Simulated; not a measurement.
# AlCl2H (AlHCl₂): one molecule under many settings

How do the results and run time of AlCl2H (AlHCl₂) respond when the settings are drawn wide?

Method: the settings change from run to run; program: unnamed code, Gaussian basis.

## (1) The relaxed structure

The geometry comes from an earlier relaxation with PBE0-D4 in a triple-zeta def2 set; it is a stationary point.

4 atoms, charge 0, spin multiplicity 1.

Atoms are counted from 1 here; the program's logs count them from 0.

Bond lengths: Al1–Cl2 2.083 Å, Al1–Cl3 2.083 Å, Al1–H4 1.563 Å. Angles: Cl2–Al1–Cl3 118.5°, Cl2–Al1–H4 120.8°, Cl3–Al1–H4 120.7°.

## (2) LC-wPBE/def2-SVPD

Options: atoms shaken by 0.03 Å, a grid of angular degree 47, relativity set to scalar.

The input, in.yaml:

```yaml
crystal:
  periodic: [false, false, false]
  atoms:
    - {symbol: Al, position_ang: [-0.033569, -0.137892, -0.004950]}
    - {symbol: Cl, position_ang: [1.950009, -0.145303, 0.045300]}
    - {symbol: Cl, position_ang: [-1.054327, 1.697797, -0.026417]}
    - {symbol: H, position_ang: [-0.891074, -1.462706, 0.029337]}
basis:
  gaussian: {orbitals: def2-SVPD, final_grid: {core_spheres: 20, valence_spheres: 16, degree: 47}}
hamiltonian: {xc: {name: LC-wPBE}, pseudopotentials: {relativity: scalar}}
scf: {omitted_lower_state_checks: [starts]}
output: {forces: true}
```

Run with:

```
> dft run in.yaml --threads 4 --pin off --events-out ev --progress --plain --max-ram 3916MiB
```

The log of the run:

```text
Functional definition: LC-wPBE
  name "LC-wPBE"
  cite "Vydrov & Scuseria, J. Chem. Phys. 125, 234109 (2006) doi:10.1063/1.2409292"
  cite "Heyd & Scuseria, J. Chem. Phys. 120, 7274 (2004) doi:10.1063/1.1668634"
  cite "Ernzerhof & Perdew, J. Chem. Phys. 109, 3313 (1998) doi:10.1063/1.476928"
  cite "Perdew, Burke & Ernzerhof, Phys. Rev. Lett. 77, 3865 (1996) doi:10.1103/PhysRevLett.77.3865"
  parent pbe
  parameter omega = 0.4/bohr
  exchange = pbe_x_sr(omega) + exact_x_lr(omega)
  correlation = pbe_c
these checks for a lower state are left out or cut short: starts
845 factors; their error is unknown
346 factors; integrals over basis functions are off by at most 4.1e-5 eV
mean field evaluation 1: about -31720.9938 eV, gradient 1.7e1 eV
mean field evaluation 2: about -31721.6806 eV, gradient 1.0e1 eV
mean field evaluation 4: about -31721.9500 eV, gradient 2.1e-1 eV
mean field evaluation 8: about -31721.9125 eV, gradient 1.2e-2 eV
mean field -31721.91245803 eV, -1165.7587809482 hartree, gradient 1.4e-5 eV, S^2 0.000000; 0 other end points of the search recorded, 0 dependent functions left out
the calculation of the forces begins
reference -31721.91245804 eV, -1165.7587809484 hartree; 24, 24 occupied and 62, 62 virtual orbitals, 845 factors
Total energy: -31721.91245804 eV, -1165.7587809484 hartree
Relativity: scalar
Atom 0 at    -0.033569    -0.137892    -0.004950 Å, force    -2.556120    -0.174701     0.040473 eV/Å
Atom 1 at     1.950009    -0.145303     0.045300 Å, force     2.287577     0.010756     0.028369 eV/Å
Atom 2 at    -1.054327     1.697797    -0.026417 Å, force     0.082387    -0.042331    -0.026094 eV/Å
Atom 3 at    -0.891074    -1.462706     0.029337 Å, force     0.186156     0.206276    -0.042748 eV/Å
Dipole moment:     0.010278    -0.234117    -0.017484 e Å
Checks for a lower state left out: starts
```

Wall time 1.4 s (4 threads of Arm Neoverse V1, shared host).

Largest force 2.562 eV/Å, dipole 1.13 D.

## (3) B3LYP5/6-31G*

This run has atoms shaken by 0.08 Å.

The input, in.yaml:

```yaml
crystal:
  periodic: [false, false, false]
  atoms:
    - {symbol: Al, position_ang: [0.007829, 0.043542, -0.052484]}
    - {symbol: Cl, position_ang: [2.104003, -0.183678, 0.013516]}
    - {symbol: Cl, position_ang: [-0.969212, 1.788031, -0.112090]}
    - {symbol: H, position_ang: [-0.939643, -1.385683, -0.117664]}
basis:
  gaussian: {orbitals: "6-31G*"}
hamiltonian: {xc: {name: B3LYP5}}
scf: {omitted_lower_state_checks: [starts]}
output: {forces: true}
```

Launched as before.

The log of the run, cut to the lines that bear on the results:

```text
Functional definition: B3LYP5
  name "B3LYP5"
  cite "Stephens, Devlin, Chabalowski & Frisch, J. Phys. Chem. 98, 11623 (1994) doi:10.1021/j100096a001"
  cite "Becke, Phys. Rev. A 38, 3098 (1988) doi:10.1103/PhysRevA.38.3098"
  cite "Lee, Yang & Parr, Phys. Rev. B 37, 785 (1988) doi:10.1103/PhysRevB.37.785"
  cite "Vosko, Wilk & Nusair, Can. J. Phys. 58, 1200 (1980) doi:10.1139/p80-159"
[...]
525 factors; integrals over basis functions are off by at most 9.8e-4 eV
[...]
mean field -31656.86519413 eV, -1163.3683380904 hartree, gradient 5.3e-5 eV, S^2 0.000000; 0 other end points of the search recorded, 0 dependent functions left out
[...]
reference -31656.86542504 eV, -1163.3683465761 hartree; 24, 24 occupied and 35, 35 virtual orbitals, 525 factors
Total energy: -31656.86542504 eV, -1163.3683465761 hartree
Atom 0 at     0.007829     0.043542    -0.052484 Å, force    -0.009586    -3.306153    -0.081791 eV/Å
Atom 1 at     2.104003    -0.183678     0.013516 Å, force    -0.112917     0.171430     0.018667 eV/Å
Atom 2 at    -0.969212     1.788031    -0.112090 Å, force    -0.792645     1.837806    -0.027823 eV/Å
Atom 3 at    -0.939643    -1.385683    -0.117664 Å, force     0.915149     1.296917     0.090947 eV/Å
Dipole moment:    -0.136778    -0.027411     0.013909 e Å
Checks for a lower state left out: starts
```

It took 0.65 s on 4 threads of Arm Neoverse V1, shared host.

Largest force 3.307 eV/Å, dipole 0.67 D.

## (4) r2SCANh/cc-pVTZ-DK

Set apart from the defaults: atoms shaken by 0.03 Å, finite nuclei.

The input, in.yaml:

```yaml
crystal:
  periodic: [false, false, false]
  atoms:
    - {symbol: Al, position_ang: [-0.031862, -0.082309, -0.006634]}
    - {symbol: Cl, position_ang: [1.998618, -0.181668, 0.016313]}
    - {symbol: Cl, position_ang: [-1.051248, 1.717319, -0.041787]}
    - {symbol: H, position_ang: [-0.876043, -1.485279, -0.023040]}
basis:
  gaussian: {orbitals: cc-pVTZ-DK, nuclear_model: gaussian}
hamiltonian: {xc: {name: r2SCANh}}
```

The command is unchanged.

The log of the run, cut to the lines that bear on the results:

```text
Functional definition: r2SCANh
  name "r2SCANh"
  cite "Bursch, Neugebauer, Ehlert & Grimme, J. Chem. Phys. 156, 134105 (2022) doi:10.1063/5.0086040"
  cite "Furness, Kaplan, Ning, Perdew & Sun, J. Phys. Chem. Lett. 11, 8208 (2020) doi:10.1021/acs.jpclett.0c02405"
  cite "Furness, Kaplan, Ning, Perdew & Sun, J. Phys. Chem. Lett. 11, 9248 (2020) doi:10.1021/acs.jpclett.0c03077"
  parent r2scan
[...]
886 factors; their error is unknown
[...]
mean field -31750.00456979 eV, -1166.7911470137 hartree, gradient 1.0e-5 eV, S^2 0.000000; 0 other end points of the search recorded, 0 dependent functions left out
reference -31750.00457965 eV, -1166.7911473760 hartree; 24, 24 occupied and 92, 92 virtual orbitals, 886 factors
Total energy: -31750.00457965 eV, -1166.7911473760 hartree
Relativity: scalar
```

It took 1.9 s on 4 threads of Arm Neoverse V1, shared host.

## (5) rPW86-PBE/cc-pVDZ

Set apart from the defaults: charge +1, multiplicity 2, D3(BJ) with three-body dispersion, the search for lower states set to light.

The input, in.yaml:

```yaml
crystal:
  periodic: [false, false, false]
  atoms:
    - {symbol: Al, position_ang: [-0.072724, -0.121793, 0.000205]}
    - {symbol: Cl, position_ang: [2.010347, -0.125372, 0.014065]}
    - {symbol: Cl, position_ang: [-1.063354, 1.710668, -0.016105]}
    - {symbol: H, position_ang: [-0.874259, -1.463503, 0.001844]}
basis:
  gaussian: {orbitals: cc-pVDZ}
total_charge: 1
magnetization: {spin_polarized: true, initial_magnetization: 1}
hamiltonian: {xc: {name: rPW86-PBE}, dispersion: d3bjatm}
scf: {lower_state_search: light}
```

The command is unchanged.

The log of the run, cut to the lines that bear on the results:

```text
Functional definition: rPW86-PBE
  name "rPW86-PBE"
  cite "Murray, Lee & Langreth, J. Chem. Theory Comput. 5, 2754 (2009) doi:10.1021/ct900365q"
  cite "Perdew, Burke & Ernzerhof, Phys. Rev. Lett. 77, 3865 (1996) doi:10.1103/PhysRevLett.77.3865"
  parent pbe
[...]
612 factors; integrals over basis functions are off by at most 8.8e-4 eV
[...]
mean field -31678.81355300 eV, -1164.1749254016 hartree, gradient 2.5e-6 eV, S^2 0.753531; 18 other end points of the search recorded, 0 dependent functions left out
reference -31678.81364251 eV, -1164.1749286912 hartree; 24, 23 occupied and 35, 36 virtual orbitals, 612 factors
Total energy: -31678.90018490 eV, -1164.1781090653 hartree
```

Wall time 9.5 s (4 threads of Arm Neoverse V1, shared host).

⟨S²⟩ 0.754.

## (6) All runs side by side

```tsv
level	charge	multiplicity	geometry	functions	energy (eV)	time
LC-wPBE/def2-SVPD	0	1	shaken	86	-31721.912	1.4 s
B3LYP5/6-31G*	0	1	shaken	59	-31656.865	0.65 s
r2SCANh/cc-pVTZ-DK	0	1	shaken	116	-31750.005	1.9 s
rPW86-PBE/cc-pVDZ	1	2	relaxed	59	-31678.900	9.5 s
```

## (7) Outcome

| quantity | value |
| --- | --- |
| runs | 4 |
| quickest | B3LYP5/6-31G*, 0.65 s |
| slowest | rPW86-PBE/cc-pVDZ, 9.5 s |

**Reading.** The runs differ in state or geometry as well as level, so their energies can't be set against each other. Run time spans a factor of 15, from B3LYP5/6-31G* to rPW86-PBE/cc-pVDZ. The jobs differ in tasks and options as well as level.
